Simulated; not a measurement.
# BeBH+ (doublet): one geometry, many settings

Aim: run BeBH+ (doublet) at one geometry under a spread of methods and options, and see what each costs and gives.

Program: an electronic-structure code, Gaussian basis. Level of theory: the settings change from run to run. These are calculated values, not measurements.

28 further runs of the same task are left out: 10 for a known fault of the program, 9 that didn't finish, 9 set aside as unsound or not needed.

### Step 1. The system

The geometry is a PBE0/def2-TZVP stationary point (not a proven minimum) of the parent state, kept for this charge and spin.

3 atoms, charge 1, spin multiplicity 2.

Atoms are counted from 1 here; the program's logs count them from 0.

Bond lengths: B1–Be2 2.042 Å, Be2–H3 1.345 Å. Angles: B1–Be2–H3 180.0°.

### Step 2. NEVPT2(3,9)/def2-mTZVP

The input, in.yaml:

```yaml
crystal:
  periodic: [false, false, false]
  atoms:
    - {symbol: B, position_ang: [0.000000, 0.000000, 1.809825]}
    - {symbol: Be, position_ang: [0.000000, 0.000000, -0.232573]}
    - {symbol: H, position_ang: [0.000000, 0.000000, -1.577252]}
basis:
  gaussian: {orbitals: def2-mTZVP}
total_charge: 1
magnetization: {spin_polarized: false, initial_magnetization: 1}
hamiltonian: {pseudopotentials: {relativity: scalar}}
correlation: {method: sc_nevpt2, electrons: outside_noble_gas, active_space: {window: {electrons: 3, orbitals: 9}}}
output: {forces: true}
```

Run with:

```
> dft run in.yaml --threads 1 --pin off --events-out ev --progress --plain --max-ram 2393MiB
```

What it wrote:

```text
Functional definition: HF
  name "HF"
  cite "Fock, Z. Phys. 61, 126 (1930) doi:10.1007/BF01340294"
  parent pbe
  exchange = exact_x
  correlation = 0
356 factors; integrals over basis functions are off by at most 2.0e-4 eV
mean field evaluation 1: about -1073.1431 eV, gradient 7.8e0 eV
mean field evaluation 2: about -1073.1417 eV, gradient 7.8e0 eV
mean field evaluation 4: about -1074.3324 eV, gradient 1.5e0 eV
mean field evaluation 8: about -1074.3854 eV, gradient 1.9e-3 eV
mean field -1074.38541778 eV, -39.4829358586 hartree, gradient 4.9e-6 eV, S^2 0.750000; 0 other end points of the search recorded, 0 dependent functions left out
reference -1074.38541778 eV, -39.4829358586 hartree; 5, 4 occupied and 28, 29 virtual orbitals, 356 factors
state -1075.74358896 eV, -39.5328477290 hartree
state -1075.74358896 eV, -39.5328477290 hartree; corrected -1076.17503503 eV, -39.5487030796 hartree
the calculation of the forces begins
Total energy: -1076.17503503 eV, -39.5487030796 hartree
Relativity: scalar
Atom 0 at     0.000000     0.000000     1.809825 Å, force    -0.000000     0.000000     0.262303 eV/Å
Atom 1 at     0.000000     0.000000    -0.232573 Å, force     0.000000     0.000000    -0.679138 eV/Å
Atom 2 at     0.000000     0.000000    -1.577252 Å, force    -0.000000    -0.000000     0.416835 eV/Å
Dipole moment:    -0.000000    -0.000000     0.514448 e Å
```

Run time: 4 s. Hardware: 1 thread of AMD EPYC, shared host.

From the report: 100 determinants; active occupations 1.91, 0.99, 0.04, 0.04, 0.01, 0.00, 0.00, 0.00, 0.00.

### Step 3. MP2 on UHF/6-31G

The input, in.yaml:

```yaml
crystal:
  periodic: [false, false, false]
  atoms:
    - {symbol: B, position_ang: [0.000000, 0.000000, 1.809825]}
    - {symbol: Be, position_ang: [0.000000, 0.000000, -0.232573]}
    - {symbol: H, position_ang: [0.000000, 0.000000, -1.577252]}
basis:
  gaussian: {orbitals: 6-31G}
total_charge: 1
magnetization: {spin_polarized: true, initial_magnetization: 1}
correlation: {method: mp2, electrons: outside_noble_gas}
scf: {lower_state_search: off}
output: {forces: true}
```

The command is unchanged.

What it wrote, shortened:

```text
Functional definition: HF
  name "HF"
  cite "Fock, Z. Phys. 61, 126 (1930) doi:10.1007/BF01340294"
  parent pbe
[...]
283 factors; integrals over basis functions are off by at most 1.7e-4 eV
[...]
mean field -1073.97802320 eV, -39.4679643842 hartree, gradient 3.4e-6 eV, S^2 0.756553; 0 other end points of the search recorded, 0 dependent functions left out
2 core orbitals not correlated: weight in the atoms' cores, before any rotation towards them, 1.000 or more for the frozen orbitals, at most 0.000 for the correlated occupied ones
reference -1073.97802320 eV, -39.4679643842 hartree; 3, 2 occupied and 15, 16 virtual orbitals, 283 factors
second order -1.04346836 eV of doubles, -0.00000000 eV of singles
[...]
Total energy: -1075.02149156 eV, -39.5063111392 hartree
Atom 0 at     0.000000     0.000000     1.809825 Å, force     0.000000     0.000000     0.096282 eV/Å
Atom 1 at     0.000000     0.000000    -0.232573 Å, force     0.000000     0.000000    -0.517451 eV/Å
Atom 2 at     0.000000     0.000000    -1.577252 Å, force     0.000000    -0.000000     0.421169 eV/Å
Dipole moment:    -0.000000    -0.000000     0.551511 e Å
Checks for a lower state left out: starts, cluster_reference, orbital_swaps, neighbouring_geometries, increment
```

Wall time 0.86 s (1 thread of AMD EPYC, shared host).

From the report: ⟨S²⟩ of the determinant 0.757 (pure doublet: 0.75).

### Step 4. CISD/cc-pVTZ

The input, in.yaml:

```yaml
crystal:
  periodic: [false, false, false]
  atoms:
    - {symbol: B, position_ang: [0.000000, 0.000000, 1.809825]}
    - {symbol: Be, position_ang: [0.000000, 0.000000, -0.232573]}
    - {symbol: H, position_ang: [0.000000, 0.000000, -1.577252]}
basis:
  gaussian: {orbitals: cc-pVTZ}
total_charge: 1
magnetization: {spin_polarized: false, initial_magnetization: 1}
correlation: {active_space: {ras: {orbitals: [2, 1, 69], electrons: 5, max_holes: 2, max_particles: 2}, fixed_orbitals: true}}
scf: {lower_state_search: full}
```

The command is unchanged.

What it wrote:

```text
Functional definition: HF
  name "HF"
  cite "Fock, Z. Phys. 61, 126 (1930) doi:10.1007/BF01340294"
  parent pbe
  exchange = exact_x
  correlation = 0
431 factors; integrals over basis functions are off by at most 1.3e-3 eV
mean field evaluation 1: about -1073.0624 eV, gradient 8.3e0 eV
mean field evaluation 2: about -1073.0613 eV, gradient 8.2e0 eV
mean field evaluation 4: about -1074.2612 eV, gradient 1.5e0 eV
mean field evaluation 8: about -1074.3191 eV, gradient 3.7e-3 eV
mean field evaluation 16: about -1074.0837 eV, gradient 4.9e0 eV
mean field evaluation 32: about -1074.3191 eV, gradient 1.8e-4 eV
mean field -1074.31912137 eV, -39.4804995108 hartree, gradient 7.4e-6 eV, S^2 0.750000; 3 other end points of the search recorded, 0 dependent functions left out
reference -1074.31912137 eV, -39.4804995108 hartree; 5, 4 occupied and 69, 70 virtual orbitals, 431 factors
state -1076.96480152 eV, -39.5777264628 hartree
Total energy: -1076.96480152 eV, -39.5777264628 hartree
```

Run time: 7 s. Hardware: 1 thread of AMD EPYC, shared host.

From the report: 15,584 determinants.

### Step 5. The runs in one table

Where basis and cores are those of an earlier UCCSDT(Q)/cc-pVTZ run (-1077.1278 eV), and the state is the same kind, the miss against it is given.

```csv
level,correlated,functions,energy (eV),from UCCSDT(Q) (meV),time
"NEVPT2(3,9)/def2-mTZVP (relativity set)",outside noble gas,33,-1076.1750,,4 s
MP2 on UHF/6-31G,outside noble gas,20,-1075.0215,,0.86 s
CISD/cc-pVTZ,outside noble gas,74,-1076.9648,163.0,7 s
```

### Step 6. Summary of results

```
quantity                     value
    runs                         3
quickest  MP2 on UHF/6-31G, 0.86 s
 slowest         CISD/cc-pVTZ, 7 s
```

What this shows: Total energies in different bases, with other cores or another treatment of relativity can't be set against each other. CISD/cc-pVTZ took 8 times as long as MP2 on UHF/6-31G; the jobs differ in more than the method.
